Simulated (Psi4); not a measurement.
**C2H6S (dimethyl sulfide) at SVWN5/cc-pVDZ**

What is the vertical ionisation energy of C2H6S (dimethyl sulfide) at SVWN5/cc-pVDZ? 

Program for the calculation: Psi4 1.11.

1 further run of the same task is left out (set aside as unsound or not needed).

**Measured values to compare with.**

From NIST CCCBDB, for the gas: dipole moment 1.5 D.

How close the calculation comes is told below.

## (1) The system as given

The species is C2H6S (9 atoms), meant as a singlet with charge 0. As SMILES, `CSC`. Geometry: relaxed at PBE0-D4/def2-TZVP.

Bond lengths: C1–S2 1.795 Å, S2–C3 1.795 Å, C1–H4 1.092 Å, C1–H5 1.090 Å, C1–H6 1.092 Å, C3–H7 1.092 Å, C3–H8 1.090 Å, C3–H9 1.092 Å. Some angles: C1–S2–C3 99.4°, S2–C1–H4 111.2°, S2–C1–H5 107.2°, S2–C1–H6 111.2°, S2–C3–H7 111.2°, S2–C3–H8 107.2°, S2–C3–H9 111.2°, H4–C1–H5 108.7°, H4–C1–H6 109.7°, H5–C1–H6 108.7°.

## (2) A single-point energy at SVWN5/cc-pVDZ

Contents of c2h6s.in:

```
memory 1600 MB

molecule geom {
  0 1
  C     -0.474900     1.046900    -0.732500
  S      0.826500    -0.185400    -0.836000
  C      0.522600    -1.063400     0.700100
  H     -1.461300     0.579200    -0.706700
  H     -0.404700     1.666000    -1.627400
  H     -0.347400     1.684100     0.145100
  H     -0.474300    -1.508800     0.710500
  H      1.262800    -1.861300     0.767400
  H      0.639300    -0.403800     1.562500
  units angstrom
  symmetry c1
}

set {
  basis                cc-pVDZ
  puream               true
  e_convergence        1e-09
  d_convergence        1e-08
  scf_type             pk
  dft_radial_points    99
  dft_spherical_points 590
}

result = energy('scf', dft_functional={"name": "SVWN5", "x_functionals": {"LDA_X": {}}, "c_functionals": {"LDA_C_VWN": {}}})
```

Started as:

```bash
$ psi4 -n 1 c2h6s.in c2h6s.out
```

c2h6s.out:

```text
[...]
  Running in c1 symmetry.
[...]
  Nuclear repulsion =  111.397065897572247
[...]
  Multiplicity = 1
[...]
  Nalpha       = 17
  Nbeta        = 17
[...]
    Number of basis functions: 76
[...]
   @RKS iter   1:  -475.40200036020428    9.77463e-02   1.22157e-02 ADIIS/DIIS
[...]
   @RKS iter  11:  -475.86110432073326   -1.22782e-11   5.15740e-09 DIIS
[...]
    Orbital Energies [Eh]
    ---------------------
    Doubly Occupied:
       1A    -87.703665     2A     -9.797873     3A     -9.797841
       4A     -7.622451     5A     -5.680761     6A     -5.676224
       7A     -5.667173     8A     -0.727181     9A     -0.634349
      10A     -0.533039    11A     -0.394696    12A     -0.390838
      13A     -0.381199    14A     -0.358608    15A     -0.323337
      16A     -0.274244    17A     -0.179166
[...]
  @RKS Final Energy:  -475.86110432073326
   => Energetics <=
    Nuclear Repulsion Energy =            111.3970658975722472
    One-Electron Energy =                -877.3228927259631291
    Two-Electron Energy =                 326.6640059191562955
    DFT Exchange-Correlation Energy =     -36.5992834114986962
    Empirical Dispersion Energy =           0.0000000000000000
    VV10 Nonlocal Energy =                  0.0000000000000000
    Total Energy =                       -475.8611043207332614
[...]
 Multipole Moments:
 ------------------------------------------------------------------------------------
     Multipole            Electronic (a.u.)      Nuclear  (a.u.)        Total (a.u.)
 ------------------------------------------------------------------------------------
 L = 1.  Multiply by 2.5417464519 to convert [e a0] to [Debye]
 Dipole X            :          2.6932402           -3.1025308           -0.4092906
 Dipole Y            :         -0.5943909            0.6846892            0.0902983
 Dipole Z            :         -2.7508448            3.1688697            0.4180249
 Magnitude           :                                                    0.5919607
[...]
```

Wall time 12 s (1 thread of Intel Xeon Platinum 8375C at 2.90GHz (Ice Lake), shared host); peak memory 0.66 GiB.

## (3) The doublet cation

Contents of job.dat:

```
memory 1.6 GB

molecule mol {
  1 2
  C     -0.89743094     1.97835428    -1.38422439
  S      1.56185864    -0.35035522    -1.57981104
  C      0.98757087    -2.00953476     1.32299726
  H     -2.76145679     1.09452937    -1.33546945
  H     -0.76477216     3.14828372    -3.07534030
  H     -0.65649086     3.18248777     0.27419926
  H     -0.89629710    -2.85121878     1.34265041
  H      2.38634615    -3.51734724     1.45017583
  H      1.20810191    -0.76307141     2.95269707
  units au
  symmetry c1
  no_reorient
  no_com
}

set globals {
  basis                cc-pVDZ
  reference            uks
  puream               true
  e_convergence        1e-09
  d_convergence        1e-08
  scf_type             pk
  dft_radial_points    99
  dft_spherical_points 590
  maxiter              200
}

e_tot, wfn = energy("scf", dft_functional={"name": "SVWN5", "x_functionals": {"LDA_X": {}}, "c_functionals": {"LDA_C_VWN": {}}}, return_wfn=True)
oeprop(wfn, "DIPOLE", "MAYER_INDICES", "MULLIKEN_CHARGES")
```

Started as:

```bash
$ psi4 -n 1 job.dat job.out
```

job.out:

```text
[...]
  Running in c1 symmetry.
[...]
  Nuclear repulsion =  111.397065927313164
[...]
  Multiplicity = 2
[...]
  Nalpha       = 17
  Nbeta        = 16
[...]
    Number of basis functions: 76
[...]
   @UKS iter   1:  -475.11325594985004    3.86491e-01   1.20232e-02 ADIIS/DIIS
[...]
   @UKS iter  12:  -475.54559417320274   -7.95808e-12   4.06556e-09 DIIS
[...]
   @S^2 Observed:                7.513569638E-01
[...]
    Orbital Energies [Eh]
    ---------------------
    Alpha Occupied:
       1A    -88.042486     2A    -10.033683     3A    -10.033649
       4A     -7.957284     5A     -6.014723     6A     -6.010987
       7A     -6.006330     8A     -1.010464     9A     -0.875283
      10A     -0.792184    11A     -0.642203    12A     -0.633620
      13A     -0.630535    14A     -0.594417    15A     -0.559131
      16A     -0.545513    17A     -0.488998
    Alpha Virtual:
      18A     -0.238998    19A     -0.202526    20A     -0.157173
      21A     -0.115751    22A     -0.109245    23A     -0.091556
      24A     -0.087061    25A     -0.065314    26A      0.081088
[...]
  @UKS Final Energy:  -475.54559417320274
   => Energetics <=
    Nuclear Repulsion Energy =            111.3970659273131645
    One-Electron Energy =                -868.0583965675805302
    Two-Electron Energy =                 317.3892763694471455
    DFT Exchange-Correlation Energy =     -36.2735399023825238
    Empirical Dispersion Energy =           0.0000000000000000
    VV10 Nonlocal Energy =                  0.0000000000000000
    Total Energy =                       -475.5455941732027441
[...]
 Multipole Moments:
 ------------------------------------------------------------------------------------
     Multipole            Electronic (a.u.)      Nuclear  (a.u.)        Total (a.u.)
 ------------------------------------------------------------------------------------
 L = 1.  Multiply by 2.5417464519 to convert [e a0] to [Debye]
 Dipole X            :        -23.6967665           24.0460090            0.3492425
 Dipole Y            :          5.4163657           -5.4991030           -0.0827373
 Dipole Z            :         23.6941408          -24.0354266           -0.3412858
 Magnitude           :                                                    0.4952694
[...]
  Mulliken Charges: (a.u.)
   Center  Symbol    Alpha    Beta     Spin     Total
       1     C     3.14588  3.14188  0.00400 -0.28777
       2     S     8.19377  7.35085  0.84292  0.45538
       3     C     3.14587  3.14188  0.00400 -0.28775
       4     H     0.42464  0.38647  0.03818  0.18889
       5     H     0.40795  0.40976 -0.00181  0.18229
       6     H     0.42464  0.38646  0.03818  0.18890
       7     H     0.42465  0.38647  0.03818  0.18888
       8     H     0.40795  0.40976 -0.00181  0.18229
       9     H     0.42464  0.38647  0.03817  0.18889
   Total alpha = 17.00000, Total beta = 16.00000, Total charge =  1.00000
[...]
```

It took 19 s on 1 thread of Intel Xeon Platinum 8375C at 2.90GHz (Ice Lake), shared host; peak memory 0.67 GiB.

## (4) Outcome

At SVWN5/cc-pVDZ:

| quantity | value |
| --- | --- |
| singlet C2H6S: total energy | -475.86110 Eh |
| singlet C2H6S: dipole moment | 1.50 D |
| singlet C2H6S: HOMO energy | -4.88 eV |
| singlet C2H6S: LUMO energy | 0.43 eV |
| singlet C2H6S: HOMO–LUMO gap | 5.31 eV |
| doublet cation: total energy | -475.54559 Eh |
| doublet cation: HOMO energy (highest over α and β) | -13.31 eV |
| doublet cation: LUMO energy (lowest over α and β) | -12.24 eV |
| doublet cation: ⟨S²⟩ | 0.751 |
| vertical ionisation energy (to the doublet cation) | 8.585 eV |

**Reading.** The vertical ionisation energy comes to 8.59 eV (198 kcal/mol). −ε(HOMO) before ionisation, 4.88 eV, is 3.71 eV below this ionisation energy. At SVWN5/cc-pVDZ: Experiment gives 1.50 D for the dipole moment (NIST CCCBDB), so the computed value is within 0.01 D. Mulliken charges (doublet cation) run from -0.29 on C1 to +0.46 on S2.
